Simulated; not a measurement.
# H3O (doublet): correlated methods under varied settings at distance H1–H2 along a hydrogen transfer = 0.816 Å, part 2 of 2

Gaussian basis; the settings change from run to run. The steps go on from the part before.

### Step 6. MRCISD+Q(1,6)/6-31G

in.yaml reads:

```yaml
crystal:
  periodic: [false, false, false]
  atoms:
    - {symbol: H, position_ang: [-2.049374, 0.049803, 0.000000]}
    - {symbol: H, position_ang: [-1.233374, 0.049803, 0.000000]}
    - {symbol: O, position_ang: [0.179626, 0.049803, 0.000000]}
    - {symbol: H, position_ang: [0.431485, -0.890147, 0.000000]}
basis:
  gaussian: {orbitals: 6-31G, point_charges: [{charge: -1.00, position_ang: [3.754, 0.477, -0.636]}]}
magnetization: {spin_polarized: false, initial_magnetization: 1}
correlation: {method: fic_mrcisd_q, electrons: outside_noble_gas, active_space: {window: {electrons: 1, orbitals: 6}, states: [{multiplicity: 2, weights: [1, 1]}]}}
```

The run is started by

```sh
$ dft run in.yaml --threads 1 --pin off --events-out ev --progress --plain --max-ram 2393MiB
```

What it wrote:

```text
Functional definition: HF
  name "HF"
  cite "Fock, Z. Phys. 61, 126 (1930) doi:10.1007/BF01340294"
  parent pbe
  exchange = exact_x
  correlation = 0
269 factors; integrals over basis functions are off by at most 2.2e-8 eV
mean field evaluation 1: about -2078.2968 eV, gradient 2.1e1 eV
mean field evaluation 2: about -2078.2970 eV, gradient 2.1e1 eV
mean field evaluation 4: about -2080.3678 eV, gradient 3.4e0 eV
mean field evaluation 8: about -2080.5806 eV, gradient 1.6e-1 eV
mean field evaluation 16: about -2080.5461 eV, gradient 7.6e-1 eV
mean field -2080.58187886 eV, -76.4599737792 hartree, gradient 2.8e-6 eV, S^2 0.750000; 4 other end points of the search recorded, 0 dependent functions left out
reference -2080.58187886 eV, -76.4599737792 hartree; 6, 5 occupied and 9, 10 virtual orbitals, 269 factors
state -2080.18665322 eV, -76.4454495048 hartree
state -2069.97652796 eV, -76.0702343220 hartree
contracted CI cycle   1: correlation 0.00000000 eV, 0.0000000000 hartree, residual 1.77e1 eV
contracted CI cycle   2: correlation -3.55090244 eV, -0.1304932580 hartree, residual 3.98e0 eV
contracted CI cycle   3: correlation -3.80357644 eV, -0.1397788560 hartree, residual 1.18e0 eV
contracted CI cycle   4: correlation -3.82462436 eV, -0.1405523527 hartree, residual 3.09e-1 eV
contracted CI cycle   5: correlation -3.82658950 eV, -0.1406245705 hartree, residual 9.89e-2 eV
contracted CI cycle   6: correlation -3.82680621 eV, -0.1406325342 hartree, residual 3.94e-2 eV
contracted CI cycle   7: correlation -3.82683873 eV, -0.1406337294 hartree, residual 1.39e-2 eV
contracted CI cycle   8: correlation -3.82684254 eV, -0.1406338694 hartree, residual 4.10e-3 eV
contracted CI cycle   9: correlation -3.82684292 eV, -0.1406338836 hartree, residual 1.62e-3 eV
contracted CI cycle  10: correlation -3.82684300 eV, -0.1406338862 hartree, residual 8.40e-4 eV
state -2080.18665322 eV, -76.4454495048 hartree; corrected -2084.24776108 eV, -76.5946924657 hartree
contracted CI cycle   1: correlation 0.00000000 eV, 0.0000000000 hartree, residual 1.67e1 eV
contracted CI cycle   2: correlation -3.42116507 eV, -0.1257254974 hartree, residual 4.10e0 eV
contracted CI cycle   3: correlation -3.79437330 eV, -0.1394406469 hartree, residual 1.47e0 eV
contracted CI cycle   4: correlation -3.87735338 eV, -0.1424901084 hartree, residual 1.14e0 eV
contracted CI cycle   5: correlation -3.99080214 eV, -0.1466592737 hartree, residual 2.11e0 eV
contracted CI cycle   6: correlation -3.64848373 eV, -0.1340793041 hartree, residual 3.00e0 eV
contracted CI cycle   7: correlation -3.83159019 eV, -0.1408083425 hartree, residual 1.07e0 eV
contracted CI cycle   8: correlation -3.88531888 eV, -0.1427828354 hartree, residual 1.03e0 eV
contracted CI cycle   9: correlation -3.63867228 eV, -0.1337187400 hartree, residual 4.78e0 eV
contracted CI cycle  10: correlation -3.85979410 eV, -0.1418448170 hartree, residual 8.59e-1 eV
contracted CI cycle  11: correlation -3.88405218 eV, -0.1427362849 hartree, residual 5.36e-1 eV
contracted CI cycle  12: correlation -3.90196158 eV, -0.1433944433 hartree, residual 7.08e-1 eV
contracted CI cycle  13: correlation -3.85457633 eV, -0.1416530673 hartree, residual 1.31e0 eV
contracted CI cycle  14: correlation -3.88692108 eV, -0.1428417152 hartree, residual 4.65e-1 eV
contracted CI cycle  15: correlation -3.89960236 eV, -0.1433077435 hartree, residual 5.54e-1 eV
contracted CI cycle  16: correlation -3.86012855 eV, -0.1418571077 hartree, residual 1.36e0 eV
contracted CI cycle  17: correlation -3.88475071 eV, -0.1427619554 hartree, residual 3.18e-1 eV
contracted CI cycle  18: correlation -3.88904561 eV, -0.1429197902 hartree, residual 2.59e-1 eV
contracted CI cycle  19: correlation -3.87459463 eV, -0.1423887265 hartree, residual 1.25e0 eV
contracted CI cycle  20: correlation -3.88659003 eV, -0.1428295493 hartree, residual 1.78e-1 eV
contracted CI cycle  21: correlation -3.88752300 eV, -0.1428638350 hartree, residual 9.99e-2 eV
contracted CI cycle  22: correlation -3.88823547 eV, -0.1428900179 hartree, residual 1.49e-1 eV
contracted CI cycle  23: correlation -3.88686637 eV, -0.1428397047 hartree, residual 2.06e-1 eV
contracted CI cycle  24: correlation -3.88768156 eV, -0.1428696623 hartree, residual 7.85e-2 eV
contracted CI cycle  25: correlation -3.88795156 eV, -0.1428795846 hartree, residual 6.70e-2 eV
contracted CI cycle  26: correlation -3.87679036 eV, -0.1424694179 hartree, residual 3.14e0 eV
contracted CI cycle  27: correlation -3.88763901 eV, -0.1428680984 hartree, residual 6.30e-2 eV
contracted CI cycle  28: correlation -3.88781622 eV, -0.1428746108 hartree, residual 6.35e-2 eV
contracted CI cycle  29: correlation -3.88718675 eV, -0.1428514782 hartree, residual 2.04e-1 eV
contracted CI cycle  30: correlation -3.88767944 eV, -0.1428695843 hartree, residual 4.63e-2 eV
contracted CI cycle  31: correlation -3.88774446 eV, -0.1428719737 hartree, residual 2.61e-2 eV
contracted CI cycle  32: correlation -3.88778727 eV, -0.1428735470 hartree, residual 3.61e-2 eV
contracted CI cycle  33: correlation -3.88771855 eV, -0.1428710217 hartree, residual 3.95e-2 eV
contracted CI cycle  34: correlation -3.88775085 eV, -0.1428722084 hartree, residual 1.56e-2 eV
contracted CI cycle  35: correlation -3.88776231 eV, -0.1428726296 hartree, residual 1.34e-2 eV
contracted CI cycle  36: correlation -3.88781564 eV, -0.1428745896 hartree, residual 7.91e-2 eV
contracted CI cycle  37: correlation -3.88775187 eV, -0.1428722461 hartree, residual 1.62e-2 eV
contracted CI cycle  38: correlation -3.88776157 eV, -0.1428726023 hartree, residual 1.22e-2 eV
contracted CI cycle  39: correlation -3.88780897 eV, -0.1428743443 hartree, residual 7.79e-2 eV
contracted CI cycle  40: correlation -3.88775303 eV, -0.1428722887 hartree, residual 1.37e-2 eV
contracted CI cycle  41: correlation -3.88775807 eV, -0.1428724739 hartree, residual 6.28e-3 eV
contracted CI cycle  42: correlation -3.88776134 eV, -0.1428725941 hartree, residual 1.13e-2 eV
contracted CI cycle  43: correlation -3.88775660 eV, -0.1428724199 hartree, residual 7.56e-3 eV
contracted CI cycle  44: correlation -3.88775812 eV, -0.1428724755 hartree, residual 3.66e-3 eV
contracted CI cycle  45: correlation -3.88775870 eV, -0.1428724969 hartree, residual 2.82e-3 eV
contracted CI cycle  46: correlation -3.88776008 eV, -0.1428725477 hartree, residual 1.08e-2 eV
contracted CI cycle  47: correlation -3.88775841 eV, -0.1428724864 hartree, residual 2.93e-3 eV
contracted CI cycle  48: correlation -3.88775867 eV, -0.1428724961 hartree, residual 1.70e-3 eV
contracted CI cycle  49: correlation -3.88775894 eV, -0.1428725057 hartree, residual 3.11e-3 eV
contracted CI cycle  50: correlation -3.88775840 eV, -0.1428724858 hartree, residual 3.20e-3 eV
contracted CI cycle  51: correlation -3.88775862 eV, -0.1428724942 hartree, residual 1.30e-3 eV
contracted CI cycle  52: correlation -3.88775883 eV, -0.1428725017 hartree, residual 3.01e-3 eV
contracted CI cycle  53: correlation -3.88775853 eV, -0.1428724906 hartree, residual 1.82e-3 eV
contracted CI cycle  54: correlation -3.88775862 eV, -0.1428724939 hartree, residual 7.68e-4 eV
contracted CI cycle  55: correlation -3.88775864 eV, -0.1428724948 hartree, residual 5.58e-4 eV
contracted CI cycle  56: correlation -3.88775849 eV, -0.1428724895 hartree, residual 5.60e-3 eV
contracted CI cycle  57: correlation -3.88775863 eV, -0.1428724943 hartree, residual 4.14e-4 eV
contracted CI cycle  58: correlation -3.88775863 eV, -0.1428724945 hartree, residual 2.73e-4 eV
contracted CI cycle  59: correlation -3.88775864 eV, -0.1428724948 hartree, residual 4.31e-4 eV
contracted CI cycle  60: correlation -3.88775863 eV, -0.1428724943 hartree, residual 6.29e-4 eV
contracted CI cycle  61: correlation -3.88775863 eV, -0.1428724946 hartree, residual 2.23e-4 eV
contracted CI cycle  62: correlation -3.88775864 eV, -0.1428724947 hartree, residual 3.04e-4 eV
contracted CI cycle  63: correlation -3.88775863 eV, -0.1428724944 hartree, residual 4.41e-4 eV
contracted CI cycle  64: correlation -3.88775863 eV, -0.1428724945 hartree, residual 1.47e-4 eV
contracted CI cycle  65: correlation -3.88775863 eV, -0.1428724946 hartree, residual 1.66e-4 eV
contracted CI cycle  66: correlation -3.88775863 eV, -0.1428724945 hartree, residual 3.10e-4 eV
contracted CI cycle  67: correlation -3.88775863 eV, -0.1428724946 hartree, residual 9.37e-5 eV
contracted CI cycle  68: correlation -3.88775863 eV, -0.1428724946 hartree, residual 6.73e-5 eV
contracted CI cycle  69: correlation -3.88775863 eV, -0.1428724946 hartree, residual 8.71e-5 eV
contracted CI cycle  70: correlation -3.88775863 eV, -0.1428724946 hartree, residual 1.08e-4 eV
contracted CI cycle  71: correlation -3.88775863 eV, -0.1428724946 hartree, residual 3.74e-5 eV
state -2069.97652796 eV, -76.0702343220 hartree; corrected -2074.43081984 eV, -76.2339265296 hartree
WARN: 4 active orbitals are nearly empty or full. The corrections depend on them more than the energy does, and are more stable in an active space without them
Total energy: -2079.33929046 eV, -76.4143094976 hartree
```

Run time: 0.87 s. Hardware: 1 thread of Intel Xeon 6975P-C, shared host.

From the report: 6 determinants; active occupations (of the averaged states) 0.50, 0.50, 0.00, 0.00, 0.00, 0.00. The report marks this result as in doubt.

### Step 7. CASSCF(5,4)/def2-SVP

in.yaml reads:

```yaml
crystal:
  periodic: [false, false, false]
  atoms:
    - {symbol: H, position_ang: [-2.049374, 0.049803, 0.000000]}
    - {symbol: H, position_ang: [-1.233374, 0.049803, 0.000000]}
    - {symbol: O, position_ang: [0.179626, 0.049803, 0.000000]}
    - {symbol: H, position_ang: [0.431485, -0.890147, 0.000000]}
basis:
  gaussian: {orbitals: def2-SVP}
magnetization: {spin_polarized: false, initial_magnetization: 1}
correlation: {active_space: {window: {electrons: 5, orbitals: 4}, states: [{multiplicity: 2, weights: [0.5, 1, 1, 0.5]}], root: 3}}
```

The command is unchanged.

What it wrote:

```text
Functional definition: HF
  name "HF"
  cite "Fock, Z. Phys. 61, 126 (1930) doi:10.1007/BF01340294"
  parent pbe
  exchange = exact_x
  correlation = 0
462 factors; integrals over basis functions are off by at most 2.0e-7 eV
mean field evaluation 1: about -2076.9425 eV, gradient 2.4e1 eV
mean field evaluation 2: about -2076.9426 eV, gradient 2.4e1 eV
mean field evaluation 4: about -2079.1839 eV, gradient 3.7e0 eV
mean field evaluation 8: about -2079.4505 eV, gradient 5.1e-1 eV
mean field evaluation 16: about -2079.1117 eV, gradient 6.8e-2 eV
mean field evaluation 32: about -2079.3971 eV, gradient 6.5e-1 eV
mean field -2079.45372650 eV, -76.4185149446 hartree, gradient 5.3e-6 eV, S^2 0.750000; 6 other end points of the search recorded, 0 dependent functions left out
reference -2079.45372650 eV, -76.4185149446 hartree; 6, 5 occupied and 23, 24 virtual orbitals, 462 factors
state -2079.42617511 eV, -76.4175024495 hartree
state -2079.15960904 eV, -76.4077063272 hartree
state -2074.87559658 eV, -76.2502717732 hartree
state -2070.22117574 eV, -76.0792249620 hartree
Total energy: -2070.22117574 eV, -76.0792249620 hartree
```

Run time: 0.27 s. Hardware: 1 thread of Intel Xeon 6975P-C, shared host.

From the report: 24 determinants; active occupations (of the averaged states) 1.67, 1.65, 1.50, 0.17.

### Step 8. NEVPT4(SD)(1,4)/6-31G*

in.yaml, as its differences from that of step 7:

```diff
@@ -8,4 +8,4 @@
 basis:
-  gaussian: {orbitals: def2-SVP}
+  gaussian: {orbitals: "6-31G*"}
 magnetization: {spin_polarized: false, initial_magnetization: 1}
-correlation: {active_space: {window: {electrons: 5, orbitals: 4}, states: [{multiplicity: 2, weights: [0.5, 1, 1, 0.5]}], root: 3}}
+correlation: {method: fic_nevpt4_sd, electrons: outside_noble_gas, active_space: {window: {electrons: 1, orbitals: 4}}}
```

The command is unchanged.

What it wrote:

```text
Functional definition: HF
  name "HF"
  cite "Fock, Z. Phys. 61, 126 (1930) doi:10.1007/BF01340294"
  parent pbe
  exchange = exact_x
  correlation = 0
221 factors; integrals over basis functions are off by at most 1.0e-3 eV
mean field evaluation 1: about -2078.4032 eV, gradient 2.4e1 eV
mean field evaluation 2: about -2078.4037 eV, gradient 2.4e1 eV
mean field evaluation 4: about -2080.6299 eV, gradient 3.7e0 eV
mean field evaluation 8: about -2080.9041 eV, gradient 4.8e-1 eV
mean field evaluation 16: about -2080.5497 eV, gradient 6.0e-2 eV
mean field evaluation 32: about -2080.8602 eV, gradient 6.6e-1 eV
mean field -2080.90693408 eV, -76.4719193379 hartree, gradient 6.4e-6 eV, S^2 0.750000; 6 other end points of the search recorded, 0 dependent functions left out
reference -2080.90693408 eV, -76.4719193379 hartree; 6, 5 occupied and 15, 16 virtual orbitals, 221 factors
state -2080.90693408 eV, -76.4719193379 hartree
state -2080.90693408 eV, -76.4719193379 hartree; corrected -2086.18906623 eV, -76.6660341143 hartree
WARN: 3 active orbitals are nearly empty or full. The corrections depend on them more than the energy does, and are more stable in an active space without them
Total energy: -2086.18906623 eV, -76.6660341143 hartree
```

It took 0.3 s on 1 thread of Intel Xeon 6975P-C, shared host.

From the report: 4 determinants; active occupations 1.00, 0.00, 0.00, 0.00. The report marks this result as in doubt.

### Step 9. CISDT/6-31G

in.yaml, as its differences from that of step 8:

```diff
@@ -8,4 +8,5 @@
 basis:
-  gaussian: {orbitals: "6-31G*"}
+  gaussian: {orbitals: 6-31G}
 magnetization: {spin_polarized: false, initial_magnetization: 1}
-correlation: {method: fic_nevpt4_sd, electrons: outside_noble_gas, active_space: {window: {electrons: 1, orbitals: 4}}}
+hamiltonian: {pseudopotentials: {relativity: scalar}}
+correlation: {active_space: {ras: {orbitals: [4, 1, 9], electrons: 9, max_holes: 3, max_particles: 3}, fixed_orbitals: true}}
```

Same command.

What it wrote:

```text
Functional definition: HF
  name "HF"
  cite "Fock, Z. Phys. 61, 126 (1930) doi:10.1007/BF01340294"
  parent pbe
  exchange = exact_x
  correlation = 0
171 factors; integrals over basis functions are off by at most 1.1e-3 eV
mean field evaluation 1: about -2079.2676 eV, gradient 2.4e1 eV
mean field evaluation 2: about -2079.2681 eV, gradient 2.4e1 eV
mean field evaluation 4: about -2081.5285 eV, gradient 3.7e0 eV
mean field evaluation 8: about -2081.8043 eV, gradient 3.2e-1 eV
mean field evaluation 16: about -2081.3541 eV, gradient 4.3e0 eV
mean field evaluation 32: about -2081.8065 eV, gradient 7.6e-2 eV
mean field -2081.80649212 eV, -76.5049774864 hartree, gradient 1.7e-6 eV, S^2 0.750000; 6 other end points of the search recorded, 0 dependent functions left out
reference -2081.80649212 eV, -76.5049774864 hartree; 6, 5 occupied and 9, 10 virtual orbitals, 171 factors
state -2085.42615501 eV, -76.6379976439 hartree
Total energy: -2085.42615501 eV, -76.6379976439 hartree
Relativity: scalar
```

It took 0.48 s on 1 thread of Intel Xeon 6975P-C, shared host.

From the report: 21,048 determinants.

### Step 10. The runs in one table

 † marks a result that the program doubts.

| level | correlated | functions | energy (eV) | time |
| --- | --- | --- | --- | --- |
| NEVPT4(SD)(3,3)/STO-3G | outside noble gas | 8 | -2054.5018 | 0.18 s |
| CCSD(T)/6-31++G** (on r2SCAN orbitals) | outside noble gas | 37 | -2087.3294 | 2.8 s |
| BCCD(T) on ROHF/def2-SVPD | outside noble gas | 47 | -2086.1477 | 3.5 s |
| CASSCF(3,4)/STO-3G (mean of several states) |  | 8 | -2048.7541 | 0.09 s |
| MRCISD+Q(1,6)/6-31G (mean of several states, beside a point charge) † | outside noble gas | 15 | -2079.3393 | 0.87 s |
| CASSCF(5,4)/def2-SVP (excited root 3 of an average) |  | 29 | -2070.2212 | 0.27 s |
| NEVPT4(SD)(1,4)/6-31G* † | outside noble gas | 21 | -2086.1891 | 0.3 s |
| CISDT/6-31G (relativity set) | outside noble gas | 15 | -2085.4262 | 0.48 s |

### Step 11. Outcome

The summary covers parts 1 to 2.

```
quantity                                                value
    runs                                                    8
quickest  CASSCF(3,4)/STO-3G (mean of several states), 0.09 s
 slowest                     BCCD(T) on ROHF/def2-SVPD, 3.5 s
```

In words: Total energies in different bases, with other cores or another treatment of relativity can't be set against each other. BCCD(T) on ROHF/def2-SVPD took 38 times as long as CASSCF(3,4)/STO-3G (mean of several states); the jobs differ in more than the method.
